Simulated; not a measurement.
# C₂H₃ radical: one molecule under many settings

How do the results and run time of C₂H₃ radical respond when the settings are drawn wide?

Method: the settings change from run to run; program: unnamed code, Gaussian basis.

**1. The geometry**

The geometry comes from an earlier relaxation with PBE0-D4 in a triple-zeta def2 set; it is a stationary point.

SMILES `[CH]=C`, 5 atoms, charge 0, spin multiplicity 2.

Atoms are counted from 1 here; the program's logs count them from 0.

Bond lengths: C1–C2 1.301 Å, C1–H3 1.080 Å, C2–H4 1.093 Å, C2–H5 1.088 Å. Angles: C2–C1–H3 138.4°, C1–C2–H4 121.7°, C1–C2–H5 122.1°, H4–C2–H5 116.2°.

**2. SVWN5/def2-TZVPP**

Options: atoms shaken by 0.08 Å.

File in.yaml:

```yaml
crystal:
  periodic: [false, false, false]
  atoms:
    - {symbol: C, position_ang: [0.325692, -0.485614, 0.509664]}
    - {symbol: C, position_ang: [-0.080244, 0.207376, -0.317750]}
    - {symbol: H, position_ang: [0.495197, -1.441232, 0.814877]}
    - {symbol: H, position_ang: [-0.871592, 0.099309, -0.875613]}
    - {symbol: H, position_ang: [0.078273, 1.408411, -0.236660]}
basis:
  gaussian: {orbitals: def2-TZVPP}
magnetization: {spin_polarized: true, initial_magnetization: 1}
hamiltonian: {xc: {name: SVWN5}}
output: {forces: true}
```

Run with:

```
$ dft run in.yaml --threads 2 --pin off --events-out ev --progress --plain --max-ram 32768MiB --backend cpu
```

What it wrote:

```text
Functional definition: SVWN5
  name "SVWN5"
  cite "Dirac, Proc. Camb. Phil. Soc. 26, 376 (1930) doi:10.1017/S0305004100016108"
  cite "Slater, Phys. Rev. 81, 385 (1951) doi:10.1103/PhysRev.81.385"
  cite "Vosko, Wilk & Nusair, Can. J. Phys. 58, 1200 (1980) doi:10.1139/p80-159"
  exchange = slater_x
  correlation = vwn5_c
537 factors; their error is unknown
mean field evaluation 1: about -2088.2897 eV, gradient 4.7e1 eV
mean field evaluation 2: about -2074.5243 eV, gradient 6.7e1 eV
mean field evaluation 4: about -2098.4984 eV, gradient 2.9e0 eV
mean field evaluation 8: about -2098.5390 eV, gradient 3.0e-2 eV
mean field evaluation 16: about -2098.5296 eV, gradient 2.6e-5 eV
mean field -2098.52956360 eV, -77.1195390278 hartree, gradient 3.6e-6 eV, S^2 0.753907; 0 other end points of the search recorded, 0 dependent functions left out
the calculation of the forces begins
reference -2098.52959235 eV, -77.1195400843 hartree; 8, 7 occupied and 96, 97 virtual orbitals, 537 factors
Total energy: -2098.52959235 eV, -77.1195400843 hartree
Atom 0 at     0.325692    -0.485614     0.509664 Å, force     5.170311    -5.945574     8.072594 eV/Å
Atom 1 at    -0.080244     0.207376    -0.317750 Å, force    -1.118965    11.262845    -4.923433 eV/Å
Atom 2 at     0.495197    -1.441232     0.814877 Å, force     0.258779    -2.612785     1.158660 eV/Å
Atom 3 at    -0.871592     0.099309    -0.875613 Å, force    -4.451669    -1.039320    -4.005994 eV/Å
Atom 4 at     0.078273     1.408411    -0.236660 Å, force     0.141545    -1.665166    -0.301827 eV/Å
Dipole moment:    -0.112827    -0.057380    -0.063308 e Å
```

It took 0.71 s on 2 threads of AMD EPYC 7R13, shared host.

Largest force 12.343 eV/Å, dipole 0.68 D, ⟨S²⟩ 0.754.

**3. wB97X/6-31G**

Options: charge -1, multiplicity 1.

File in.yaml:

```yaml
crystal:
  periodic: [false, false, false]
  atoms:
    - {symbol: C, position_ang: [0.491757, -0.421812, 0.568793]}
    - {symbol: C, position_ang: [-0.136144, 0.392506, -0.228876]}
    - {symbol: H, position_ang: [0.477086, -1.470418, 0.826784]}
    - {symbol: H, position_ang: [-0.936436, 0.047684, -0.887909]}
    - {symbol: H, position_ang: [0.103738, 1.452050, -0.278803]}
basis:
  gaussian: {orbitals: 6-31G}
total_charge: -1
hamiltonian: {xc: {name: wB97X}}
```

The command is unchanged.

What it wrote:

```text
Functional definition: wB97X
  name "wB97X"
  cite "Chai & Head-Gordon, J. Chem. Phys. 128, 084106 (2008) doi:10.1063/1.2834918"
  cite "Becke, J. Chem. Phys. 107, 8554 (1997) doi:10.1063/1.475007"
  parameter omega = 0.3/bohr
  parameter cx = 0.157706
  parameter cx1 = 0.726479
  parameter cx2 = 1.04760
  parameter cx3 = -5.70635
  parameter cx4 = 13.2794
  parameter css1 = -4.33879
  parameter css2 = 18.2308
  parameter css3 = -31.7430
  parameter css4 = 17.2901
  parameter cos1 = 2.37031
  parameter cos2 = -11.3995
  parameter cos3 = 6.58405
  parameter cos4 = -3.78132
  # The coefficients of nought are those of the uniform gas.
  exchange = spin_sum(e_x_unif_sr(omega)*poly(b97_u_x, 1 - cx, cx1, cx2, cx3, cx4)) + cx*exact_x_sr(omega)
      + exact_x_lr(omega)
  correlation = spin_sum(e_c_pw_same_spin*poly(b97_u_same, 1, css1, css2, css3, css4))
      + integral(e_c_pw_opposite_spin*poly(b97_u_opposite, 1, cos1, cos2, cos3, cos4))
350 factors; integrals over basis functions are off by at most 2.5e-4 eV
117 factors; integrals over basis functions are off by at most 4.7e-6 eV
mean field evaluation 1: about -2116.6570 eV, gradient 1.5e1 eV
mean field evaluation 2: about -2116.9843 eV, gradient 1.4e1 eV
mean field evaluation 4: about -2117.4254 eV, gradient 5.9e-1 eV
mean field evaluation 8: about -2117.4221 eV, gradient 7.1e-3 eV
mean field -2117.42207095 eV, -77.8138258672 hartree, gradient 6.1e-5 eV, S^2 0.000000; 0 other end points of the search recorded, 0 dependent functions left out
reference -2117.42205590 eV, -77.8138253142 hartree; 8, 8 occupied and 16, 16 virtual orbitals, 350 factors
Total energy: -2117.42205590 eV, -77.8138253142 hartree
```

Run time: 0.51 s. Hardware: 2 threads of AMD EPYC 7R13, shared host.

**4. B2GP-PLYP/pcseg-2**

This run has atoms shaken by 0.08 Å.

File in.yaml:

```yaml
crystal:
  periodic: [false, false, false]
  atoms:
    - {symbol: C, position_ang: [0.389263, -0.389864, 0.600356]}
    - {symbol: C, position_ang: [-0.225276, 0.471864, -0.263091]}
    - {symbol: H, position_ang: [0.362143, -1.423287, 0.908015]}
    - {symbol: H, position_ang: [-0.831722, 0.071611, -0.836329]}
    - {symbol: H, position_ang: [0.015585, 1.518934, -0.298910]}
basis:
  gaussian: {orbitals: pcseg-2}
magnetization: {spin_polarized: true, initial_magnetization: 1}
hamiltonian: {xc: {name: B2GP-PLYP}}
```

Launched as before.

What it wrote:

```text
Functional definition: B2GP-PLYP
  name "B2GP-PLYP"
  cite "Karton, Tarnopolsky, Lamère, Schatz & Martin, J. Phys. Chem. A 112, 12868 (2008) doi:10.1021/jp801805p"
  cite "Becke, Phys. Rev. A 38, 3098 (1988) doi:10.1103/PhysRevA.38.3098"
  cite "Lee, Yang & Parr, Phys. Rev. B 37, 785 (1988) doi:10.1103/PhysRevB.37.785"
  parameter a = 0.65
  parameter c = 0.36
  exchange = (1 - a)*b88_x + a*exact_x
  correlation = (1 - c)*lyp_c + c*(mp2_os + mp2_ss)
587 factors; integrals over basis functions are off by at most 1.1e-3 eV
mean field evaluation 1: about -2111.3007 eV, gradient 2.3e1 eV
mean field evaluation 2: about -2111.3119 eV, gradient 2.3e1 eV
mean field evaluation 4: about -2113.8466 eV, gradient 2.7e0 eV
mean field evaluation 8: about -2113.9176 eV, gradient 3.5e-1 eV
mean field evaluation 16: about -2113.9373 eV, gradient 2.4e-3 eV
mean field -2113.93730820 eV, -77.6857631983 hartree, gradient 4.6e-6 eV, S^2 0.827185; 0 other end points of the search recorded, 0 dependent functions left out
2 core orbitals not correlated: weight in the atoms' cores, before any rotation towards them, 1.000 or more for the frozen orbitals, at most 0.000 for the correlated occupied ones
reference -2113.93740207 eV, -77.6857666478 hartree; 6, 5 occupied and 94, 95 virtual orbitals, 587 factors
second order -9.12596517 eV of doubles, -0.00000000 eV of singles
Total energy: -2117.22274953 eV, -77.8065009402 hartree
```

Run time: 1.6 s. Hardware: 2 threads of AMD EPYC 7R13, shared host.

⟨S²⟩ 0.827.

**5. wB97M-V/pcseg-2**

This run has high accuracy, the search for lower states set to off.

File in.yaml:

```yaml
crystal:
  periodic: [false, false, false]
  atoms:
    - {symbol: C, position_ang: [0.491757, -0.421812, 0.568793]}
    - {symbol: C, position_ang: [-0.136144, 0.392506, -0.228876]}
    - {symbol: H, position_ang: [0.477086, -1.470418, 0.826784]}
    - {symbol: H, position_ang: [-0.936436, 0.047684, -0.887909]}
    - {symbol: H, position_ang: [0.103738, 1.452050, -0.278803]}
basis:
  gaussian: {orbitals: pcseg-2}
magnetization: {spin_polarized: true, initial_magnetization: 1}
hamiltonian: {xc: {name: wB97M-V}}
accuracy: high
scf: {lower_state_search: off}
output: {forces: true}
```

Same command.

What it wrote:

```text
Functional definition: wB97M-V
  name "wB97M-V"
  cite "Mardirossian & Head-Gordon, J. Chem. Phys. 144, 214110 (2016) doi:10.1063/1.4952647"
  cite "Becke, J. Chem. Phys. 107, 8554 (1997) doi:10.1063/1.475007"
  cite "Vydrov & Van Voorhis, J. Chem. Phys. 133, 244103 (2010) doi:10.1063/1.3521275"
  # Of w^i u^j: cxij and so on, Table III.
  parameter omega = 0.3/bohr
  parameter cx = 0.15
  parameter cx01 = 1.007
  parameter cx10 = 0.259
  parameter css00 = 0.443
  parameter css04 = -1.437
  parameter css10 = -4.535
  parameter css20 = -3.390
  parameter css43 = 4.278
  parameter cos00 = 1.000
  parameter cos10 = 1.358
  parameter cos20 = 2.924
  parameter cos21 = -8.812
  parameter cos60 = -1.390
  parameter cos61 = 9.142
  parameter b = 6.0
  parameter c = 0.01
  gx(w, u) = 1 - cx + cx01*u + cx10*w
  gss(w, u) = css00 + css04*u^4 + css10*w + css20*w^2 + css43*w^4*u^3
  gos(w, u) = cos00 + cos10*w + (cos20 + cos21*u)*w^2 + (cos60 + cos61*u)*w^6
  exchange = spin_sum(e_x_unif_sr(omega)*gx(b97_w, b97_u_x)) + cx*exact_x_sr(omega) + exact_x_lr(omega)
  correlation = spin_sum(e_c_pw_mod_same_spin*gss(b97_w, b97_u_same))
      + integral(e_c_pw_mod_opposite_spin*gos(b97_w_opposite, b97_u_opposite)) + vv10(b, c)
these checks for a lower state are left out or cut short: stability, starts, cluster_reference, orbital_swaps, neighbouring_geometries, increment
1767 factors; integrals over basis functions are off by at most 3.1e-9 eV
261 factors; integrals over basis functions are off by at most 1.4e-9 eV
mean field evaluation 1: about -2116.8122 eV, gradient 2.3e1 eV
mean field evaluation 2: about -2118.2816 eV, gradient 1.5e1 eV
mean field evaluation 4: about -2119.3062 eV, gradient 1.1e0 eV
mean field evaluation 8: about -2119.3195 eV, gradient 6.5e-2 eV
mean field evaluation 16: about -2119.3198 eV, gradient 6.8e-5 eV
mean field -2119.31979282 eV, -77.8835658595 hartree, gradient 2.3e-8 eV, S^2 0.761937; 0 other end points of the search recorded, 0 dependent functions left out
the calculation of the forces begins
reference -2119.31979698 eV, -77.8835660126 hartree; 8, 7 occupied and 94, 95 virtual orbitals, 1767 factors
Total energy: -2119.31979698 eV, -77.8835660126 hartree
Atom 0 at     0.491757    -0.421812     0.568793 Å, force    -0.088526    -0.039522    -0.071288 eV/Å
Atom 1 at    -0.136144     0.392506    -0.228876 Å, force     0.014022     0.015673     0.008382 eV/Å
Atom 2 at     0.477086    -1.470418     0.826784 Å, force     0.012294     0.107041    -0.016942 eV/Å
Atom 3 at    -0.936436     0.047684    -0.887909 Å, force     0.083766     0.022502     0.072841 eV/Å
Atom 4 at     0.103738     1.452050    -0.278803 Å, force    -0.021556    -0.105694     0.007007 eV/Å
Dipole moment:    -0.110262    -0.061553    -0.087087 e Å
Checks for a lower state left out: stability, starts, cluster_reference, orbital_swaps, neighbouring_geometries, increment
```

Wall time 10 s (2 threads of AMD EPYC 7R13, shared host).

Largest force 0.120 eV/Å, dipole 0.74 D, ⟨S²⟩ 0.762.

**6. SVWN5/def2-SVP**

Options: atoms shaken by 0.15 Å.

File in.yaml:

```yaml
crystal:
  periodic: [false, false, false]
  atoms:
    - {symbol: C, position_ang: [0.517784, -0.413788, 0.404982]}
    - {symbol: C, position_ang: [-0.210534, 0.148954, -0.292093]}
    - {symbol: H, position_ang: [0.383995, -1.539353, 0.614133]}
    - {symbol: H, position_ang: [-1.173686, -0.081885, -0.932433]}
    - {symbol: H, position_ang: [0.107710, 1.351989, -0.445266]}
basis:
  gaussian: {orbitals: def2-SVP}
magnetization: {spin_polarized: true, initial_magnetization: 1}
hamiltonian: {xc: {name: SVWN5}}
```

Launched as before.

What it wrote:

```text
Functional definition: SVWN5
  name "SVWN5"
  cite "Dirac, Proc. Camb. Phil. Soc. 26, 376 (1930) doi:10.1017/S0305004100016108"
  cite "Slater, Phys. Rev. 81, 385 (1951) doi:10.1103/PhysRev.81.385"
  cite "Vosko, Wilk & Nusair, Can. J. Phys. 58, 1200 (1980) doi:10.1139/p80-159"
  exchange = slater_x
  correlation = vwn5_c
490 factors; their error is unknown
mean field evaluation 1: about -2088.3451 eV, gradient 3.7e1 eV
mean field evaluation 2: about -2078.5647 eV, gradient 5.5e1 eV
mean field evaluation 4: about -2095.9298 eV, gradient 4.9e0 eV
mean field evaluation 8: about -2096.0326 eV, gradient 2.6e-2 eV
mean field -2096.03261944 eV, -77.0277780223 hartree, gradient 3.2e-5 eV, S^2 0.754348; 0 other end points of the search recorded, 0 dependent functions left out
reference -2096.03263820 eV, -77.0277787118 hartree; 8, 7 occupied and 35, 36 virtual orbitals, 490 factors
Total energy: -2096.03263820 eV, -77.0277787118 hartree
```

Run time: 0.31 s. Hardware: 2 threads of AMD EPYC 7R13, shared host.

⟨S²⟩ 0.754.

[end of part 1 of 2]
